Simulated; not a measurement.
**SiClF+ (doublet): trial inputs and their diagnosis**

4 inputs are run for SiClF+ (doublet) as typed; the log has to tell whether the result can be used and what must change.

Computed with an electronic-structure code, Gaussian basis. Level: the settings change from run to run.

35 further runs of the same task are left out: 17 for a known fault of the program, 8 that didn't finish, 10 set aside as unsound or not needed.

## 1. The geometry

The geometry is a PBE0/def2-TZVP stationary point (not a proven minimum) of the parent state, kept for this charge and spin.

3 atoms, charge 1, spin multiplicity 2.

Atoms are counted from 1 here; the program's logs count them from 0.

Bond lengths: Cl1–Si2 2.041 Å, Si2–F3 1.602 Å. Angles: Cl1–Si2–F3 116.3°.

## 2. Try 1

Contents of in.yaml:

```yaml
crystal:
  periodic: [false, false, false]
  atoms:
    - {symbol: Cl, position_ang: [0.000000, -0.165216, 1.357873]}
    - {symbol: Si, position_ang: [0.000000, 0.563381, -0.548185]}
    - {symbol: F, position_ang: [0.000000, -0.524541, -1.723546]}
basis:
  gaussian: {orbitals: cc-pVDZ}
total_charge: 1
magnetization: {spin_polarized: false, initial_magnetization: 1}
correlation: {method: sc_nevpt2, electrons: outside_noble_gas, active_space: {window: {electrons: 1, orbitals: 4}}}
output: {forces: true}
```

Launch:

```sh
$ dft run in.yaml --threads 1 --pin off --events-out ev --progress --plain --max-ram 2393MiB
```

Output:

```text
Functional definition: HF
  name "HF"
  cite "Fock, Z. Phys. 61, 126 (1930) doi:10.1007/BF01340294"
  parent pbe
  exchange = exact_x
  correlation = 0
508 factors; integrals over basis functions are off by at most 6.9e-4 eV
mean field evaluation 1: about -23059.0501 eV, gradient 5.0e1 eV
mean field evaluation 2: about -23059.0961 eV, gradient 5.0e1 eV
mean field evaluation 4: about -23064.2733 eV, gradient 2.9e0 eV
mean field evaluation 8: about -23064.3969 eV, gradient 4.4e-1 eV
mean field evaluation 16: about -23058.5852 eV, gradient 2.5e1 eV
mean field evaluation 32: about -23061.5735 eV, gradient 7.7e-6 eV
mean field -23064.40070401 eV, -847.6010922600 hartree, gradient 6.8e-6 eV, S^2 0.750000; 4 other end points of the search recorded, 0 dependent functions left out
reference -23064.40070401 eV, -847.6010922600 hartree; 20, 19 occupied and 30, 31 virtual orbitals, 508 factors
state -23064.40070401 eV, -847.6010922600 hartree
state -23064.40070401 eV, -847.6010922600 hartree; corrected -23074.83295251 eV, -847.9844703213 hartree
WARN: 3 active orbitals are nearly empty or full. The corrections depend on them more than the energy does, and are more stable in an active space without them
the calculation of the forces begins
Error: an active orbital is full or empty, and SC-NEVPT2 has no forces then: leave it out of the active space
```

Wall time 3 s (1 thread of Arm Neoverse V1, shared host).

Diagnosis: The run stopped with an error. It says: «an active orbital is full or empty, and SC-NEVPT2 has no forces then: leave it out of the active space». Cure: drop the forces, or choose an active space whose orbitals are all partly filled.

## 3. Try 2

Contents of in.yaml:

```yaml
crystal:
  periodic: [false, false, false]
  atoms:
    - {symbol: Cl, position_ang: [0.000000, -0.165216, 1.357873]}
    - {symbol: Si, position_ang: [0.000000, 0.563381, -0.548185]}
    - {symbol: F, position_ang: [0.000000, -0.524541, -1.723546]}
basis:
  gaussian: {orbitals: STO-3G}
total_charge: 1
magnetization: {spin_polarized: false, initial_magnetization: 1}
correlation: {method: sc_nevpt2, electrons: valence, active_space: {window: {electrons: 3, orbitals: 3}, places: [1, 2]}}
accuracy: high
```

Launched as before.

Output:

```text
Error: invalid value for `correlation.active_space`: name one of window, places and ras
```

Wall time 0.03 s (1 thread of Arm Neoverse V1, shared host).

What is wrong: The run was refused. The active space is defined twice. Fix: keep one definition.

## 4. Try 3

Contents of in.yaml:

```yaml
crystal:
  periodic: [false, false, false]
  atoms:
    - {symbol: Cl, position_ang: [0.000000, -0.165216, 1.357873]}
    - {symbol: Si, position_ang: [0.000000, 0.563381, -0.548185]}
    - {symbol: F, position_ang: [0.000000, -0.524541, -1.723546]}
basis:
  gaussian: {orbitals: cc-pVDZ}
total_charge: 1
magnetization: {spin_polarized: false, initial_magnetization: 1}
correlation: {method: fic_mrcisd_q, electrons: outside_noble_gas, active_space: {window: {electrons: 3, orbitals: 3}, states: [{multiplicity: 2, irrep: T2g, weights: [1]}]}}
```

The command is unchanged.

Output:

```text
Functional definition: HF
  name "HF"
  cite "Fock, Z. Phys. 61, 126 (1930) doi:10.1007/BF01340294"
  parent pbe
  exchange = exact_x
  correlation = 0
the irreps are read with x along [0.000, 1.000, 0.000], y along [0.000, 0.000, 1.000] and z along [1.000, 0.000, 0.000] of the geometry given
922 factors; integrals over basis functions are off by at most 1.2e-7 eV
mean field evaluation 1: about -23059.0503 eV, gradient 5.0e1 eV
mean field evaluation 2: about -23059.0892 eV, gradient 5.0e1 eV
mean field evaluation 4: about -23064.2784 eV, gradient 2.9e0 eV
mean field evaluation 8: about -23064.3971 eV, gradient 4.3e-1 eV
mean field evaluation 16: about -23058.5860 eV, gradient 2.5e1 eV
mean field evaluation 32: about -23061.5737 eV, gradient 4.4e-6 eV
mean field -23064.40089078 eV, -847.6010991238 hartree, gradient 6.4e-6 eV, S^2 0.750000; 4 other end points of the search recorded, 0 dependent functions left out
reference -23064.40089078 eV, -847.6010991238 hartree; 20, 19 occupied and 30, 31 virtual orbitals, 922 factors
Error: the irrep T2g is not accepted for these orbitals, which take A', A'', or 1 to 2
```

Wall time 1.6 s (1 thread of Arm Neoverse V1, shared host).

What is wrong: The run stopped with an error. The symmetry label isn't in the molecule's group. To mend it, name an irrep that the log lists.

## 5. Try 4

Contents of in.yaml:

```yaml
crystal:
  periodic: [false, false, false]
  atoms:
    - {symbol: Cl, position_ang: [0.000000, -0.165216, 1.357873]}
    - {symbol: Si, position_ang: [0.000000, 0.563381, -0.548185]}
    - {symbol: F, position_ang: [0.000000, -0.524541, -1.723546]}
basis:
  gaussian: {orbitals: cc-pVDZ}
total_charge: 1
magnetization: {spin_polarized: false, initial_magnetization: 1}
correlation: {method: sc_nevpt2, electrons: outside_noble_gas, active_space: {window: {electrons: 7, orbitals: 4}, states: [{multiplicity: 2, weights: [1, 1]}]}}
output: {forces: true}
```

The command is unchanged.

Output:

```text
Functional definition: HF
  name "HF"
  cite "Fock, Z. Phys. 61, 126 (1930) doi:10.1007/BF01340294"
  parent pbe
  exchange = exact_x
  correlation = 0
922 factors; integrals over basis functions are off by at most 1.2e-7 eV
mean field evaluation 1: about -23059.0503 eV, gradient 5.0e1 eV
mean field evaluation 2: about -23059.0892 eV, gradient 5.0e1 eV
mean field evaluation 4: about -23064.2784 eV, gradient 2.9e0 eV
mean field evaluation 8: about -23064.3971 eV, gradient 4.3e-1 eV
mean field evaluation 16: about -23058.5860 eV, gradient 2.5e1 eV
mean field evaluation 32: about -23061.5737 eV, gradient 4.4e-6 eV
mean field -23064.40089078 eV, -847.6010991238 hartree, gradient 6.4e-6 eV, S^2 0.750000; 4 other end points of the search recorded, 0 dependent functions left out
reference -23064.40089078 eV, -847.6010991238 hartree; 20, 19 occupied and 30, 31 virtual orbitals, 922 factors
state -23063.76154266 eV, -847.5776035135 hartree
state -23061.26150027 eV, -847.4857286505 hartree
state -23063.76154266 eV, -847.5776035135 hartree; corrected -23074.54634349 eV, -847.9739376339 hartree
state -23061.26150027 eV, -847.4857286505 hartree; corrected -23071.61957380 eV, -847.8663808318 hartree
WARN: 2 active orbitals are nearly empty or full. The corrections depend on them more than the energy does, and are more stable in an active space without them
the calculation of the forces begins
Error: an active orbital is full or empty, and SC-NEVPT2 has no forces then: leave it out of the active space
```

Run time: 12 s. Hardware: 1 thread of Arm Neoverse V1, shared host.

What is wrong: The run stopped with an error. It says: «an active orbital is full or empty, and SC-NEVPT2 has no forces then: leave it out of the active space». Cure: drop the forces, or choose an active space whose orbitals are all partly filled.

## 6. Summary

```csv
try,level,ended,cause,time
1,"NEVPT2(1,4)/cc-pVDZ",stopped by an error,"an active orbital is full or empty, and SC-NEVPT2 has no forces then: leave it out of the active space",3 s
2,"NEVPT2(3,3)/STO-3G",refused,the active space is defined twice,0.03 s
3,"MRCISD+Q(3,3)/cc-pVDZ",stopped by an error,the symmetry label isn't in the molecule's group,1.6 s
4,"NEVPT2(7,4)/cc-pVDZ",stopped by an error,"an active orbital is full or empty, and SC-NEVPT2 has no forces then: leave it out of the active space",12 s
```

3 stopped by an error, 1 refused.
